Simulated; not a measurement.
### Question
CsBr (CsCl type, Pm-3m) is relaxed with the unnamed program at the r²SCAN level (PAW). What lattice parameters of the conventional cell result?

### Answer
a = 4.324 Å.

### Question
Is it a metal or does it have a gap at this level?

### Answer
A gap of 5.19 eV.

Measured, for comparison: gap (eV) 7.30 [temperature not stated; as given in arXiv:cond-mat/9809176] against 5.19. The calculation is for a static lattice.

Symmetry was held in the r²SCAN relaxation. Spin–orbit coupling is left out.

Potentials: the later of the program's two PAW sets.
